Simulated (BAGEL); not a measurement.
# AlCl (aluminium monochloride) at B3LYP/6-31G(d) (density fitting with qzvpp-jkfit, spherical functions)

Aim: the energy change on altering one bond length of AlCl (aluminium monochloride) at B3LYP/6-31G* (density fitting with qzvpp-jkfit, spherical functions), from 2 runs. 

The calculation is run with BAGEL 1.2.2.

11 further runs of the same task are left out: 11 set aside as unsound or not needed.

**Experimental background.**

For the free AlCl molecule, ultraviolet absorption in laser-ablated gas cooled by helium puts the A¹Π(v′=0) ← X¹Σ⁺(v=0) Q branch of Al³⁵Cl, a peak of overlapping lines, at 38237.4877 ± 0.0005 cm⁻¹ [1]. Laser-induced fluorescence in a cryogenic buffer-gas beam used the same Q transitions, at a nominal wavelength of 261.5 nm [2]. A Dunham fit to the absorption data, which cover only the 0–0 and 1–1 bands, gives a minimum-to-minimum energy Tₑ of 38253.22 ± 0.02 cm⁻¹ [1]. The Q-branch peak lies about 16 cm⁻¹ below this, chiefly because the zero-point energy is smaller in the A state.

For the A state, the fit gives harmonic frequencies ωₑ of 452.54 ± 0.05 cm⁻¹ (Al³⁵Cl) and 447.19 ± 0.05 cm⁻¹ (Al³⁷Cl) [1]; anharmonicity puts the fundamentals about 11 cm⁻¹ lower. The rotational constants Bₑ are 0.24535 ± 0.00002 and 0.23958 ± 0.00002 cm⁻¹, respectively [1]. The equilibrium bond length is reported as 2.1220 Å [1], but Bₑ implies a bond about 0.002 Å longer, so the third decimal is doubtful.

For the a³Π₁ state, two experimental Tₑ values quoted from earlier work are 24593.84 and 24855.46 cm⁻¹ [1]. Their difference is close to the zero-point energy of the triplet state, so the higher value may refer to its v=0 level, counted from the ground-state minimum, rather than to its own minimum. The same two experiments give a³Π₁–a³Π₀ splittings of 65.84 and 62.36 cm⁻¹, and a³Π₂–a³Π₁ splittings of 64.16 and 64.29 cm⁻¹ [1]; the spread is thus much larger for the lower interval.

Sources

[1] "Spectroscopy on the $A^1\Pi \leftarrow X^1\Sigma^+$ Transition of Buffer-Gas Cooled AlCl" (2021, arXiv:2105.01211)
[2] "Low Duty Cycle Pulsed UV Technique for Spectroscopy of Aluminum Monochloride" (2024, arXiv:2406.03483)

The runs below aren't set against these values.

### 1 The molecule

AlCl: 2 atoms, total charge 0, spin state singlet. As SMILES, `[Al][Cl]`. The bond length is the measured one.

Bond lengths: Al1–Cl2 2.130 Å.

### 2 A single-point energy at B3LYP/6-31G(d) (density fitting with qzvpp-jkfit, spherical functions)

The input, input.json:

```json
{ "bagel": [

{
  "title": "molecule",
  "basis": "6-31gs.json",
  "df_basis": "qzvpp-jkfit",
  "angstrom": "true",
  "geometry": [
    { "atom": "Al", "xyz": [       0.000000,       0.000000,       0.000000 ] },
    { "atom": "Cl", "xyz": [       0.000000,       0.000000,       2.130113 ] }
  ]
},

{ "title": "ks", "xc_func": "b3lyp" },

{ "title": "print", "file": "orbitals.molden", "orbitals": "true" }

]}
```

The basis set 6-31G* is read from a file made from the Basis Set Exchange's data (not shown).

Launch:

```bash
BAGEL_NUM_THREADS=1 BAGEL input.json > input.out
```

Standard output:

```text
* using 1 threads per process

  ===============================================================
  ===============================================================

  *** Geometry ***

  { "atom" : "Al", "xyz" : [      0.000000,      0.000000,      0.000000 ] },
  { "atom" : "Cl", "xyz" : [      0.000000,      0.000000,      4.025330 ] },

  Number of auxiliary basis functions:      256

  Since a DF basis is specified, we compute 2- and 3-index integrals:
    o Being stored without compression. Storage requirement is 0.003 GB

  Number of basis functions:       36
  Number of electrons      :       30

    * METHOD: MOLECULE                             0.05

  *** Kohn-Sham DFT ***

    * Removing 1867 points whose weight is below 1.00e-10
    * Grid points: 27945

  === Nuclear Repulsion ===
    54.9023284483

       - DIIS with orbital gradients will be used.

  === KS iteration (b3lyp / 6-31gs.json) ===
      0       -694.32410623          0.10610060           0.04
      1       -687.65258083          0.16486236           0.04
      2       -637.13329759          0.29153665           0.04
      3       -700.69989383          0.07260249           0.04
      4       -702.62363744          0.01379981           0.04
      5       -702.63853051          0.01508960           0.04
      6       -702.67871539          0.00347964           0.04
      7       -702.68201283          0.00054595           0.04
      8       -702.68205443          0.00003454           0.04
      9       -702.68205460          0.00000578           0.04
     10       -702.68205460          0.00000175           0.04
     11       -702.68205461          0.00000021           0.04
     12       -702.68205461          0.00000007           0.04
     13       -702.68205461          0.00000001           0.04
    * SCF iteration converged.

    * Permanent dipole moment:
           (    0.000000,     0.000000,     0.619334) a.u.

    * METHOD: KS                                   0.60

    * METHOD: PRINT                                0.00

  ===============================================================
```

It took 0.8 s on 1 thread of Arm Neoverse V2, shared host.

### 3 The distorted shape

The input, job.json:

```json
{ "bagel" : [

{
  "title" : "molecule",
  "basis" : "6-31gs.json",
  "df_basis" : "qzvpp-jkfit",
  "angstrom" : "true",
  "geometry" : [
    { "atom" : "Al", "xyz" : [       0.000000,       0.000000,      -1.065087 ] },
    { "atom" : "Cl", "xyz" : [       0.000000,       0.000000,       2.130113 ] }
  ]
},

{ "title" : "ks", "xc_func" : "b3lyp" },

{ "title" : "print", "file" : "orbitals.molden", "orbitals" : "true" }

]}
```

The basis set 6-31G* is read from a file made from the Basis Set Exchange's data (not shown).

Launch:

```bash
BAGEL_NUM_THREADS=1 BAGEL job.json > job.out
```

Standard output:

```text
* using 1 threads per process

  ===============================================================
  ===============================================================

  *** Geometry ***

  { "atom" : "Al", "xyz" : [      0.000000,      0.000000,     -2.012723 ] },
  { "atom" : "Cl", "xyz" : [      0.000000,      0.000000,      4.025330 ] },

  Number of auxiliary basis functions:      256

  Since a DF basis is specified, we compute 2- and 3-index integrals:
    o Being stored without compression. Storage requirement is 0.003 GB

  Number of basis functions:       36
  Number of electrons      :       30

    * METHOD: MOLECULE                             0.04

  *** Kohn-Sham DFT ***

    * Removing 1328 points whose weight is below 1.00e-10
    * Grid points: 28484

  === Nuclear Repulsion ===
    36.6012029163

       - DIIS with orbital gradients will be used.

  === KS iteration (b3lyp / 6-31gs.json) ===
      0       -693.81699203          0.08072131           0.04
      1       -686.10495495          0.11009634           0.04
      2       -629.02808956          0.13257544           0.04
      3       -695.82959434          0.12824039           0.04
      4       -702.31052992          0.03207380           0.04
      5       -702.48249506          0.01683497           0.04
      6       -702.49230996          0.01685593           0.04
      7       -702.53592684          0.01408702           0.04
      8       -702.60746004          0.00387574           0.04
      9       -702.61169405          0.00148069           0.04
     10       -702.61221504          0.00020700           0.04
     11       -702.61222406          0.00006939           0.04
     12       -702.61222536          0.00001066           0.04
     13       -702.61222539          0.00000071           0.04
     14       -702.61222539          0.00000006           0.04
     15       -702.61222539          0.00000000           0.04
    * SCF iteration converged.

    * Permanent dipole moment:
           (   -0.000000,     0.000000,     3.169002) a.u.

    * METHOD: KS                                   0.66

    * METHOD: PRINT                                0.00

  ===============================================================
```

It took 0.86 s on 1 thread of Arm Neoverse V2, shared host.

### 4 Outcome

Level: B3LYP/6-31G* (density fitting with qzvpp-jkfit, spherical functions).

| quantity | value |
| --- | --- |
| first shape: total energy | -702.68205 Eh |
| first shape: dipole moment | 1.57 D |
| first shape: HOMO energy | -6.83 eV |
| first shape: LUMO energy | -1.79 eV |
| first shape: HOMO–LUMO gap | 5.04 eV |
| distorted shape: total energy | -702.61223 Eh |
| distorted shape: dipole moment | 8.05 D |
| distorted shape: HOMO energy | -6.28 eV |
| distorted shape: LUMO energy | -3.23 eV |
| distorted shape: HOMO–LUMO gap | 3.05 eV |
| energy change with the Al1–Cl2 bond stretched from 2.130 to 3.195 Å | 1.900 eV |

What this shows: With the Al1–Cl2 bond stretched from 2.130 to 3.195 Å the energy rises by 1.90 eV (183 kJ/mol). The first shape isn't relaxed at this level, so the change isn't measured from a minimum.
